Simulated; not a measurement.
# SiC (triplet): one geometry, many settings

What do other methods and options give for SiC (triplet) at this geometry, and how long do they take?

Program: an electronic-structure code, Gaussian basis. Level of theory: the settings change from run to run. These are calculated values, not measurements.

20 further runs of the same task are left out: 9 that didn't finish, 11 set aside as unsound or not needed.

### Step 1. The geometry

The geometry is a PBE0/def2-TZVP stationary point (not a proven minimum).

2 atoms, charge 0, spin multiplicity 3.

Atoms are counted from 1 here; the program's logs count them from 0.

Bond lengths: Si1–C2 1.710 Å.

### Step 2. BCCD on UHF/cc-pVDZ

in.yaml reads:

```yaml
crystal:
  periodic: [false, false, false]
  atoms:
    - {symbol: Si, position_ang: [0.000000, 0.000000, 0.000000]}
    - {symbol: C, position_ang: [0.000000, 0.000000, 1.709998]}
basis:
  gaussian: {orbitals: cc-pVDZ}
magnetization: {spin_polarized: true, initial_magnetization: 2}
correlation: {method: bccd, electrons: all}
```

Launch:

```console
$ dft run in.yaml --threads 1 --pin off --events-out ev --progress --plain --max-ram 2393MiB
```

Standard output, shortened:

```text
Functional definition: HF
  name "HF"
  cite "Fock, Z. Phys. 61, 126 (1930) doi:10.1007/BF01340294"
  parent pbe
[...]
318 factors; integrals over basis functions are off by at most 9.1e-4 eV
[...]
mean field -8887.91196512 eV, -326.6247402751 hartree, gradient 6.7e-6 eV, S^2 2.510584; 15 other end points of the search recorded, 0 dependent functions left out
determinant -8887.91196512 eV, -326.6247402751 hartree, with singles and doubles -8892.88515867 eV, -326.8075017670 hartree
determinant -8887.25884933 eV, -326.6007387123 hartree, with singles and doubles -8892.29420337 eV, -326.7857845605 hartree
determinant -8885.18863732 eV, -326.5246598242 hartree, with singles and doubles -8889.66741753 eV, -326.6892519613 hartree
determinant -8885.07803052 eV, -326.5205950994 hartree, with singles and doubles -8889.54732357 eV, -326.6848385896 hartree
determinant -8884.56738762 eV, -326.5018293191 hartree, with singles and doubles -8889.82968489 eV, -326.6952151767 hartree
reference -8887.91196512 eV, -326.6247402751 hartree; 11, 9 occupied and 21, 23 virtual orbitals, 318 factors
second order -3.75492736 eV of doubles, -0.00000000 eV of singles
cycle   1  -4.98040549 eV  change   -7.2e-3 eV  update   5.3e-2
[...]
cycle  12  -4.95507274 eV  change   -1.9e-5 eV  update   1.5e-5
WARN: the results are in doubt because among natural orbitals full CI differs from the method by -0.114 eV
Total energy: -8892.86703786 eV, -326.8068358397 hartree
In doubt: among natural orbitals full CI differs from the method by -0.114 eV
```

Wall time 4.9 s (1 thread of Intel Xeon Platinum 8259CL at 2.50GHz, shared host).

From the report: ⟨S²⟩ of the determinant 2.511 (pure triplet: 2.00); correlation -4.9551 eV; largest double amplitude 0.13. The determinant is far from a pure spin state, so its energy mixes those of several spin states (harmless only where they are near-degenerate, as at dissociation). The program marks this result as in doubt; its last lines say why.

### Step 3. CISDTQ/STO-3G

in.yaml reads:

```yaml
crystal:
  periodic: [false, false, false]
  atoms:
    - {symbol: Si, position_ang: [0.000000, 0.000000, 0.000000]}
    - {symbol: C, position_ang: [0.000000, 0.000000, 1.709998]}
basis:
  gaussian: {orbitals: STO-3G}
magnetization: {spin_polarized: false, initial_magnetization: 2}
hamiltonian: {pseudopotentials: {relativity: scalar}}
correlation: {active_space: {ras: {orbitals: [3, 2, 3], electrons: 8, max_holes: 4, max_particles: 4}, fixed_orbitals: true}}
```

The command is unchanged.

Standard output:

```text
Functional definition: HF
  name "HF"
  cite "Fock, Z. Phys. 61, 126 (1930) doi:10.1007/BF01340294"
  parent pbe
  exchange = exact_x
  correlation = 0
157 factors; integrals over basis functions are off by at most 3.0e-5 eV
mean field evaluation 1: about -8794.7229 eV, gradient 7.9e0 eV
mean field evaluation 2: about -8794.7328 eV, gradient 7.9e0 eV
mean field evaluation 4: about -8795.0444 eV, gradient 3.7e-1 eV
mean field evaluation 8: about -8795.0450 eV, gradient 5.8e-7 eV
mean field evaluation 16: about -8795.4091 eV, gradient 2.3e-5 eV
mean field evaluation 32: about -8794.0839 eV, gradient 1.1e1 eV
mean field evaluation 64: about -8795.2620 eV, gradient 5.4e0 eV
mean field -8795.40906264 eV, -323.2253213097 hartree, gradient 2.6e-6 eV, S^2 2.000000; 6 other end points of the search recorded, 0 dependent functions left out
reference -8795.40906264 eV, -323.2253213097 hartree; 11, 9 occupied and 3, 5 virtual orbitals, 157 factors
state -8798.93618675 eV, -323.3549407297 hartree
Total energy: -8798.93618675 eV, -323.3549407297 hartree
Relativity: scalar
```

Run time: 0.6 s. Hardware: 1 thread of Intel Xeon Platinum 8259CL at 2.50GHz, shared host.

From the report: 1,084 determinants.

### Step 4. MP2 on UHF/def2-SVP

in.yaml reads:

```yaml
crystal:
  periodic: [false, false, false]
  atoms:
    - {symbol: Si, position_ang: [0.000000, 0.000000, 0.000000]}
    - {symbol: C, position_ang: [0.000000, 0.000000, 1.709998]}
basis:
  gaussian: {orbitals: def2-SVP, fitting: {mean_field: def2-universal-jkfit}}
magnetization: {spin_polarized: true, initial_magnetization: 2}
correlation: {method: mp2, electrons: outside_noble_gas}
output: {forces: true}
```

Launched as before.

Standard output, shortened:

```text
Functional definition: HF
  name "HF"
  cite "Fock, Z. Phys. 61, 126 (1930) doi:10.1007/BF01340294"
  parent pbe
[...]
203 factors; integrals over basis functions are off by at most 1.1e-1 eV
[...]
mean field -8884.39878494 eV, -326.4956332848 hartree, gradient 1.4e-6 eV, S^2 2.519936; 13 other end points of the search recorded, 0 dependent functions left out
6 core orbitals not correlated: weight in the atoms' cores, before any rotation towards them, 1.000 or more for the frozen orbitals, at most 0.000 for the correlated occupied ones
reference -8884.39878494 eV, -326.4956332848 hartree; 5, 3 occupied and 21, 23 virtual orbitals, 203 factors
second order -3.45449043 eV of doubles, -0.00000000 eV of singles
[...]
Total energy: -8887.85327537 eV, -326.6225834667 hartree
Atom 0 at     0.000000     0.000000     0.000000 Å, force     0.000000     0.000000     0.019938 eV/Å
Atom 1 at     0.000000     0.000000     1.709998 Å, force    -0.000000    -0.000000    -0.019938 eV/Å
Dipole moment:    -0.000000    -0.000000    -0.246787 e Å
```

Run time: 1.1 s. Hardware: 1 thread of Intel Xeon Platinum 8259CL at 2.50GHz, shared host.

From the report: ⟨S²⟩ of the determinant 2.520 (pure triplet: 2.00). The determinant is far from a pure spin state, so its energy mixes those of several spin states (harmless only where they are near-degenerate, as at dissociation).

### Step 5. NEVPT4(SD)(2,7)/def2-SVP

in.yaml reads:

```yaml
crystal:
  periodic: [false, false, false]
  atoms:
    - {symbol: Si, position_ang: [0.000000, 0.000000, 0.000000]}
    - {symbol: C, position_ang: [0.000000, 0.000000, 1.709998]}
basis:
  gaussian: {orbitals: def2-SVP}
magnetization: {spin_polarized: false, initial_magnetization: 2}
correlation: {method: fic_nevpt4_sd, electrons: outside_noble_gas, active_space: {window: {electrons: 2, orbitals: 7}, states: [{multiplicity: 3, weights: [1, 1, 1]}]}}
scf: {lower_state_search: full}
```

Launched as before.

Standard output, shortened:

```text
Functional definition: HF
  name "HF"
  cite "Fock, Z. Phys. 61, 126 (1930) doi:10.1007/BF01340294"
  parent pbe
[...]
503 factors; integrals over basis functions are off by at most 1.6e-7 eV
[...]
mean field -8883.80646357 eV, -326.4738658760 hartree, gradient 5.1e-6 eV, S^2 2.000000; 16 other end points of the search recorded, 0 dependent functions left out
reference -8883.80646357 eV, -326.4738658760 hartree; 11, 9 occupied and 21, 23 virtual orbitals, 503 factors
state -8883.83793405 eV, -326.4750223947 hartree
state -8880.05569813 eV, -326.3360277884 hartree
state -8880.05562397 eV, -326.3360250630 hartree
state -8883.83793405 eV, -326.4750223947 hartree; corrected -8888.42561473 eV, -326.6436165500 hartree
state -8880.05569813 eV, -326.3360277884 hartree; corrected -8884.40188285 eV, -326.4957471307 hartree
state -8880.05562397 eV, -326.3360250630 hartree; corrected -8884.40153561 eV, -326.4957343700 hartree
WARN: 1 active orbitals are nearly empty or full. The corrections depend on them more than the energy does, and are more stable in an active space without them
Total energy: -8885.74301106 eV, -326.5450326836 hartree
```

Run time: 8.5 s. Hardware: 1 thread of Intel Xeon Platinum 8259CL at 2.50GHz, shared host.

From the report: 24 determinants; active occupations (of the averaged states) 0.66, 0.65, 0.35, 0.34, 0.00, 0.00, 0.00. The report marks this result as in doubt.

### Step 6. BCCD(T) on ROHF/aug-cc-pVDZ

in.yaml reads:

```yaml
crystal:
  periodic: [false, false, false]
  atoms:
    - {symbol: Si, position_ang: [0.000000, 0.000000, 0.000000]}
    - {symbol: C, position_ang: [0.000000, 0.000000, 1.709998]}
basis:
  gaussian: {orbitals: aug-cc-pVDZ}
magnetization: {spin_polarized: false, initial_magnetization: 2}
correlation: {method: bccd_t, electrons: valence}
output: {forces: true}
```

The command is unchanged.

Standard output, shortened:

```text
Functional definition: HF
  name "HF"
  cite "Fock, Z. Phys. 61, 126 (1930) doi:10.1007/BF01340294"
  parent pbe
[...]
520 factors; integrals over basis functions are off by at most 6.3e-4 eV
[...]
mean field -8887.41271784 eV, -326.6063932758 hartree, gradient 3.1e-6 eV, S^2 2.000000; 10 other end points of the search recorded, 0 dependent functions left out
[...]
determinant -8887.41271784 eV, -326.6063932758 hartree, with singles and doubles -8892.91963705 eV, -326.8087688242 hartree
determinant -8887.33208744 eV, -326.6034301632 hartree, with singles and doubles -8892.43828349 eV, -326.7910794071 hartree
determinant -8883.66420025 eV, -326.4686377954 hartree, with singles and doubles -8889.94562057 eV, -326.6994757343 hartree
determinant -8887.41271784 eV, -326.6063932758 hartree, with singles and doubles -8892.92271077 eV, -326.8088817813 hartree
determinant -8887.33208744 eV, -326.6034301632 hartree, with singles and doubles -8892.43547745 eV, -326.7909762872 hartree
[...]
unrestricted determinant -8887.97156686 eV, -326.6269305985 hartree, S^2 2.5117
6 core orbitals not correlated: weight in the atoms' cores, before any rotation towards them, 1.000 or more for the frozen orbitals, at most 0.000 for the correlated occupied ones
reference -8887.41271784 eV, -326.6063932758 hartree; 5, 3 occupied and 39, 41 virtual orbitals, 520 factors
second order -4.54843107 eV of doubles, -0.07984382 eV of singles
cycle   1  -5.47873164 eV  change    3.1e-2 eV  update   2.0e-2
[...]
cycle  20  -5.48118787 eV  change   -1.2e-9 eV  update   1.3e-7
perturbative correction -0.33444351 eV, -0.0122905722 hartree
[...]
Total energy: -8893.22834922 eV, -326.8201137871 hartree
Atom 0 at     0.000000     0.000000     0.000000 Å, force    -0.000000     0.000000    -1.522092 eV/Å
Atom 1 at     0.000000     0.000000     1.709998 Å, force     0.000000     0.000000     1.522092 eV/Å
Dipole moment:     0.000000    -0.000000    -0.310933 e Å
```

It took 14 s on 1 thread of Intel Xeon Platinum 8259CL at 2.50GHz, shared host; peak memory 0.25 GiB.

From the report: correlation -5.8156 eV; largest double amplitude 0.06.

### Step 7. The runs in one table

 † marks a result that the program doubts.

```
                                              level         correlated  functions  energy (eV)   time
                              BCCD on UHF/cc-pVDZ †                all         32   -8892.8670  4.9 s
                     CISDTQ/STO-3G (relativity set)            valence         14   -8798.9362  0.6 s
                                MP2 on UHF/def2-SVP  outside noble gas         32   -8887.8533  1.1 s
NEVPT4(SD)(2,7)/def2-SVP (mean of several states) †  outside noble gas         32   -8885.7430  8.5 s
                        BCCD(T) on ROHF/aug-cc-pVDZ            valence         50   -8893.2283   14 s
```

### Step 8. What came out

| quantity | value |
| --- | --- |
| runs | 5 |
| quickest | CISDTQ/STO-3G (relativity set), 0.6 s |
| slowest | BCCD(T) on ROHF/aug-cc-pVDZ, 14 s |

In words: Total energies in different bases, with other cores or another treatment of relativity can't be set against each other. BCCD(T) on ROHF/aug-cc-pVDZ took 23 times as long as CISDTQ/STO-3G (relativity set); the jobs differ in more than the method.
